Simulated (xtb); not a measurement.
xtb input (GFN1-xTB):

```bash
xtb mol.xyz --gfn 1 --sp --chrg -1 --uhf 0
```
mol.xyz:
```
5

C     -0.02414292     1.12315603     0.01877293
S      0.01525850    -0.70984264    -0.01186463
H     -1.05021111     1.51794223     0.00835545
H      0.46073541     1.53526110     0.91534586
H      0.49019726     1.56534275    -0.84650488
```

Output:

```
-----------------------------------------------------------
     |                   =====================                   |
     |                           x T B                           |
     |                   =====================                   |
     |                         S. Grimme                         |
     |          Mulliken Center for Theoretical Chemistry        |
     |                    University of Bonn                     |
      -----------------------------------------------------------

   xtb is free software: you can redistribute it and/or modify it under
   the terms of the GNU Lesser General Public License as published by
   the Free Software Foundation, either version 3 of the License, or
   (at your option) any later version.

   xtb is distributed in the hope that it will be useful,
   but WITHOUT ANY WARRANTY; without even the implied warranty of
   MERCHANTABILITY or FITNESS FOR A PARTICULAR PURPOSE.  See the
   GNU Lesser General Public License for more details.

   Cite this work as:
   * C. Bannwarth, E. Caldeweyher, S. Ehlert, A. Hansen, P. Pracht,
     J. Seibert, S. Spicher, S. Grimme, WIREs Comput. Mol. Sci., 2020, 11,
     e01493. DOI: 10.1002/wcms.1493

   for GFN2-xTB:
   * C. Bannwarth, S. Ehlert and S. Grimme., J. Chem. Theory Comput., 2019,
     15, 1652-1671. DOI: 10.1021/acs.jctc.8b01176
   for GFN1-xTB:
   * S. Grimme, C. Bannwarth, P. Shushkov, J. Chem. Theory Comput., 2017,
     13, 1989-2009. DOI: 10.1021/acs.jctc.7b00118
   for GFN0-xTB:
   * P. Pracht, E. Caldeweyher, S. Ehlert, S. Grimme, ChemRxiv, 2019, preprint.
     DOI: 10.26434/chemrxiv.8326202.v1
   for GFN-FF:
   * S. Spicher and S. Grimme, Angew. Chem. Int. Ed., 2020, 59, 15665-15673.
     DOI: 10.1002/anie.202004239

   for ALPB and GBSA implicit solvation:
   * S. Ehlert, M. Stahn, S. Spicher, S. Grimme, J. Chem. Theory Comput.,
     2021, 17, 4250-4261. DOI: 10.1021/acs.jctc.1c00471

   for ddCOSMO and CPCM-X implicit solvation:
   * M. Stahn, S. Ehlert, S. Grimme, J. Phys. Chem. A,
     2023, XX, XXXX-XXXX. DOI: 10.1021/acs.jpca.3c04382

   for DFT-D4:
   * E. Caldeweyher, C. Bannwarth and S. Grimme, J. Chem. Phys., 2017,
     147, 034112. DOI: 10.1063/1.4993215
   * E. Caldeweyher, S. Ehlert, A. Hansen, H. Neugebauer, S. Spicher,
     C. Bannwarth and S. Grimme, J. Chem. Phys., 2019, 150, 154122.
     DOI: 10.1063/1.5090222
   * E. Caldeweyher, J.-M. Mewes, S. Ehlert and S. Grimme, Phys. Chem. Chem. Phys.
     2020, 22, 8499-8512. DOI: 10.1039/D0CP00502A

   for sTDA-xTB:
   * S. Grimme and C. Bannwarth, J. Chem. Phys., 2016, 145, 054103.
     DOI: 10.1063/1.4959605

   in the mass-spec context:
   * V. Asgeirsson, C. Bauer and S. Grimme, Chem. Sci., 2017, 8, 4879.
     DOI: 10.1039/c7sc00601b
   * J. Koopman and S. Grimme, ACS Omega 2019, 4, 12, 15120-15133.
     DOI: 10.1021/acsomega.9b02011

   for metadynamics refer to:
   * S. Grimme, J. Chem. Theory Comput., 2019, 155, 2847-2862
     DOI: 10.1021/acs.jctc.9b00143

   for SPH calculations refer to:
   * S. Spicher and S. Grimme, J. Chem. Theory Comput., 2021, 17, 1701-1714
     DOI: 10.1021/acs.jctc.0c01306

   for ONIOM refer to:
   * C. Plett, A. Katbashev, S. Ehlert, S. Grimme, M. Bursch,
     Phys. Chem. Chem. Phys., 2023, 25, 17860-17868. DOI: 10.1039/D3CP02178E

   for DIPRO refer to:
   * J. Kohn, N. Gildemeister, S. Grimme, D. Fazzi, A. Hansen,
     J. Chem. Phys., 2023, just accepted.

   for PTB refer to:
   * S. Grimme, M. Mueller, A. Hansen, J. Chem. Phys., 2023, 158, 124111.
     DOI: 10.1063/5.0137838

   with help from (in alphabetical order)
   P. Atkinson, C. Bannwarth, F. Bohle, G. Brandenburg, E. Caldeweyher
   M. Checinski, S. Dohm, S. Ehlert, S. Ehrlich, I. Gerasimov, C. Hölzer
   A. Katbashev, J. Kohn, J. Koopman, C. Lavigne, S. Lehtola, F. März, M. Müller,
   F. Musil, H. Neugebauer, J. Pisarek, C. Plett, P. Pracht, F. Pultar,
   J. Seibert, P. Shushkov, S. Spicher, M. Stahn, M. Steiner, T. Strunk,
   J. Stückrath, T. Rose, and J. Unsleber

   ID    Z sym.   atoms
    1    6 C      1
    2   16 S      2
    3    1 H      3-5

           -------------------------------------------------
          |                Calculation Setup                |
           -------------------------------------------------

           -------------------------------------------------
          |                 G F N 1 - x T B                 |
           -------------------------------------------------

        Reference                      10.1021/acs.jctc.7b00118
      * Hamiltonian:
        H0-scaling (s, p, d)           1.850000    2.250000    2.000000
        zeta-weighting                 0.000000
      * Dispersion:
        s8                             2.400000
        a1                             0.630000
        a2                             5.000000
        s9                             0.000000
      * Repulsion:
        kExp                           1.500000
        rExp                           1.000000
      * Coulomb:
        alpha                          2.000000
        third order                    atomic
        anisotropic                    false
      * Halogen bond correction:
        rad-scale                      1.300000
        damping                        0.440000

          ...................................................
          :                      SETUP                      :
          :.................................................:
          :  # basis functions                  20          :
          :  # atomic orbitals                  19          :
          :  # shells                           11          :
          :  # electrons                        14          :
          :  # halogen bonds                     0          :
          :  max. iterations                   250          :
          :  Hamiltonian                  GFN1-xTB          :
          :  restarted?                      false          :
          :  GBSA solvation                  false          :
          :  PC potential                    false          :
          :  electronic temp.          300.0000000     K    :
          :  accuracy                    1.0000000          :
          :  -> integral cutoff          0.2500000E+02      :
          :  -> integral neglect         0.1000000E-07      :
          :  -> SCF convergence          0.1000000E-05 Eh   :
          :  -> wf. convergence          0.2000000E-04 e    :
          :  Broyden damping             0.4000000          :
          :  net charge                         -1          :
          :  unpaired electrons                  0          :
          ...................................................

 iter      E             dE          RMSdq      gap      omega  full diag
   1     -7.6152638 -0.761526E+01  0.691E+00    4.67       0.0  T
   2     -7.6260483 -0.107845E-01  0.411E+00    4.33       1.0  T
   3     -7.6263606 -0.312239E-03  0.944E-01    4.22       1.0  T
   4     -7.6269946 -0.634020E-03  0.352E-01    4.37       1.0  T
   5     -7.6272158 -0.221200E-03  0.486E-02    4.30       1.0  T
   6     -7.6272198 -0.396792E-05  0.108E-02    4.30       4.1  T
   7     -7.6272200 -0.207628E-06  0.378E-05    4.30    1182.4  T
   8     -7.6272200 -0.290434E-12  0.215E-05    4.30    2078.1  T

   *** convergence criteria satisfied after 8 iterations ***

         #    Occupation            Energy/Eh            Energy/eV
      -------------------------------------------------------------
         1        2.0000           -0.4833342             -13.1522
         2        2.0000           -0.3800747             -10.3424
         3        2.0000           -0.2783474              -7.5742
         4        2.0000           -0.2783474              -7.5742
         5        2.0000           -0.1982551              -5.3948
         6        2.0000           -0.0708879              -1.9290
         7        2.0000           -0.0708879              -1.9290 (HOMO)
         8                          0.0872246               2.3735 (LUMO)
         9                          0.1620677               4.4101
        10                          0.1620677               4.4101
        11                          0.1674414               4.5563
        12                          0.3341648               9.0931
       ...                                ...                  ...
        19                          0.6798522              18.4997
      -------------------------------------------------------------
                  HL-Gap            0.1581125 Eh            4.3025 eV
             Fermi-level            0.0081683 Eh            0.2223 eV

 SCC (total)                   0 d,  0 h,  0 min,  0.008 sec
 SCC setup                      ...        0 min,  0.000 sec (  0.803%)
 Dispersion                     ...        0 min,  0.000 sec (  0.337%)
 classical contributions        ...        0 min,  0.000 sec (  0.158%)
 integral evaluation            ...        0 min,  0.001 sec (  9.711%)
 iterations                     ...        0 min,  0.001 sec ( 13.457%)
 molecular gradient             ...        0 min,  0.006 sec ( 73.042%)
 printout                       ...        0 min,  0.000 sec (  2.196%)

         :::::::::::::::::::::::::::::::::::::::::::::::::::::
         ::                     SUMMARY                     ::
         :::::::::::::::::::::::::::::::::::::::::::::::::::::
         :: total energy              -7.575461175957 Eh    ::
         :: gradient norm              0.005753122260 Eh/a0 ::
         :: HOMO-LUMO gap              4.302459184829 eV    ::
         ::.................................................::
         :: SCC energy                -7.627219976951 Eh    ::
         :: -> electrostatic           0.180642758230 Eh    ::
         :: repulsion energy           0.052651375484 Eh    ::
         :: dispersion energy         -0.000892574489 Eh    ::
         :: halogen bond corr.         0.000000000000 Eh    ::
         :: add. restraining           0.000000000000 Eh    ::
         :: total charge              -1.000000000000 e     ::
         :::::::::::::::::::::::::::::::::::::::::::::::::::::

           -------------------------------------------------
          |                Property Printout                |
           -------------------------------------------------

    * Orbital Energies and Occupations

         #    Occupation            Energy/Eh            Energy/eV
      -------------------------------------------------------------
         1        2.0000           -0.4833342             -13.1522
         2        2.0000           -0.3800747             -10.3424
         3        2.0000           -0.2783474              -7.5742
         4        2.0000           -0.2783474              -7.5742
         5        2.0000           -0.1982551              -5.3948
         6        2.0000           -0.0708879              -1.9290
         7        2.0000           -0.0708879              -1.9290 (HOMO)
         8                          0.0872246               2.3735 (LUMO)
         9                          0.1620677               4.4101
        10                          0.1620677               4.4101
        11                          0.1674414               4.5563
        12                          0.3341648               9.0931
        13                          0.3341648               9.0931
        14                          0.3462170               9.4210
        15                          0.3462170               9.4210
        16                          0.5114140              13.9163
        17                          0.5114140              13.9163
        18                          0.5155609              14.0291
        19                          0.6798522              18.4997
      -------------------------------------------------------------
Note: The following floating-point exceptions are signalling: IEEE_DENORMAL
normal termination of xtb
                  HL-Gap            0.1581125 Eh            4.3025 eV
             Fermi-level            0.0081683 Eh            0.2223 eV

  Mulliken/CM5 charges         n(s)   n(p)   n(d)
     1C     0.00846 -0.12087   0.986  3.005  0.000
     2S    -0.80828 -0.83093   1.951  4.868 -0.010
     3H    -0.06673 -0.01607   1.067  0.000  0.000
     4H    -0.06673 -0.01607   1.067  0.000  0.000
     5H    -0.06673 -0.01607   1.067  0.000  0.000

Wiberg/Mayer (AO) data.
largest (>0.10) Wiberg bond orders for each atom

 ---------------------------------------------------------------------------
     #   Z sym  total        # sym  WBO       # sym  WBO       # sym  WBO
 ---------------------------------------------------------------------------
     1   6 C    3.976 --     2 S    0.998     5 H    0.992     3 H    0.992
                             4 H    0.992
     2  16 S    1.098 --     1 C    0.998
     3   1 H    1.037 --     1 C    0.992
     4   1 H    1.037 --     1 C    0.992
     5   1 H    1.037 --     1 C    0.992
 ---------------------------------------------------------------------------

Topologies differ in total number of bonds
Writing topology from bond orders to xtbtopo.mol

 dipole moment from electron density (au)
     X       Y       Z
  -0.0207   0.9620   0.0161  total (Debye):    2.446

           -------------------------------------------------
          | TOTAL ENERGY               -7.575461175957 Eh   |
          | GRADIENT NORM               0.005753122260 Eh/α |
          | HOMO-LUMO GAP               4.302459184829 eV   |
           -------------------------------------------------

------------------------------------------------------------------------
------------------------------------------------------------------------
 total:
 SCF:
```
